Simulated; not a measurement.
Computed properties of KI

KI:
Space group Fm-3m (No. 225); a = 7.0917 Å, b = 7.0917 Å, c = 7.0917 Å, α = 90.00°, β = 90.00°, γ = 90.00°

| atom | site | symmetry | x | y | z |
|---|---|---|---|---|---|
| K | 4a | m-3m | 0.0000 | 0.0000 | 0.0000 |
| I | 4b | m-3m | 0.5000 | 0.5000 | 0.5000 |
(The calculation used a cell of 2 atoms; values per cell refer to that cell.)

Space group Fm-3m (No. 225), rock salt; conventional cell a = 7.0917 Å, b = 7.0917 Å, c = 7.0917 Å, α = 90.00°, β = 90.00°, γ = 90.00°.

Method: r²SCAN (plane waves, PAW). The cell and atoms are relaxed at this level. Other levels are named where they apply.

### Cell and energy

```json
{
 "volume_per_atom": "44.58 Å³",
 "density": "3.09 g/cm³",
 "Formation energy from the elements (no fitted shifts)": "-1.71 eV/atom"
}
```

### Electronic structure

```json
{
 "band_gap": "4.58 eV (direct)",
 "valence_band_maximum": "at Γ",
 "conduction_band_minimum": "at Γ",
 "electron_effective_mass": "0.34 mₑ (isotropic)",
 "Electron effective mass with spin–orbit coupling": "0.34 mₑ (isotropic)",
 "Hole effective mass, band 1 of 3 at the edge": "2.6 along [100], 2.6 along [110], 2.5 along [111] (mₑ)",
 "Hole effective mass, band 2 of 3 at the edge": "2.6 along [100], 2.5 along [110], 2.5 along [111] (mₑ)",
 "Hole effective mass, band 3 of 3 at the edge": "0.50 along [100], 0.51 along [110], 0.51 along [111] (mₑ)",
 "Hole effective mass with spin–orbit coupling, band 1 of 2 at the edge": "2.4 along [100], 2.4 along [110], 2.3 along [111] (mₑ)",
 "Hole effective mass with spin–orbit coupling, band 2 of 2 at the edge": "0.62 along [100], 0.63 along [110], 0.63 along [111] (mₑ)",
 "HSE06 gap on the r²SCAN cell": "4.94 eV",
 "Gap with spin–orbit coupling": "4.27 eV"
}
```

### Mechanics

```json
{
 "Bulk modulus (Birch–Murnaghan fit)": "12.4 GPa",
 "Pressure derivative B′": "4.9",
 "Elastic constants (relaxed ions, GPa)": "C11 = 30.4, C12 = 3.4, C44 = 3.9",
 "mechanical_stability": "stable (all eigenvalues of C positive)",
 "hill_bulk_and_shear_moduli": "12.4 and 6.6 GPa",
 "Young's modulus": "16.9 GPa",
 "Poisson's ratio": "0.27",
 "debye_temperature_from_the_elastic_constants": "137 K"
}
```

### Dielectric response

```json
{
 "Electronic dielectric constant ε∞ (DFPT)": "2.73",
 "Static dielectric constant ε0 (ions relaxed, cell fixed)": "5.00",
 "Born charges (a third of the trace)": "K +1.12, I -1.12 e"
}
```

### Phonons

```json
{
  "Highest zone-centre frequency (without LO–TO term)": "101 cm⁻¹",
  "zone_centre_stability": "no imaginary mode at Γ"
}
```

### Charges

```json
{
  "bader_charges": "K +0.84, I -0.84 e"
}
```

Measured values beside these (the calculation is for a static lattice, so differences also hold thermal and zero-point effects unless the basis says static lattice):

```tsv
quantity	measured	r²SCAN	basis and source
gap (eV)	6.10	4.58 (4.27 with spin–orbit coupling); HSE06 4.94	temperature not stated; as given in arXiv:cond-mat/9809176
B₀ (GPa)	12.7	12.4	0 K or low temperature; 4 K; as given in Klaus Doll, Hermann Stoll, Physical review. B, Condensed matter (1998), arXiv:cond-mat/9801031
ε∞	2.65	2.73	room temperature; 297 K; as given in H. H. Li, Journal of Physical and Chemical Reference Data (1976), doi:10.1063/1.555536
ε0	5.10	5.00	temperature not stated; as given in Anton Stupka, Canadian Journal of Physics (2014), arXiv:1601.08107
K_Hill (GPa)	12.2	12.4	temperature not stated; as given in Cormac Toher, Corey Oses, Jose J. Plata et al., Physical Review Materials (2017), arXiv:1611.05714
G_Hill (GPa)	6.0	6.6	temperature not stated; as given in Cormac Toher, Corey Oses, Jose J. Plata et al., Physical Review Materials (2017), arXiv:1611.05714
C11 (GPa)	27.6	30.4	temperature not stated; as given in arXiv:1811.08464
C12 (GPa)	4.5	3.4	temperature not stated; as given in arXiv:1811.08464
C44 (GPa)	3.7	3.9	temperature not stated; as given in arXiv:1811.08464
```

The r²SCAN relaxation kept the symmetry of its start. The references are the lowest solids computed at this level, not always the standard phases. Spin–orbit coupling is left out wherever it is not named.

Potentials: the later of the program's two PAW sets.
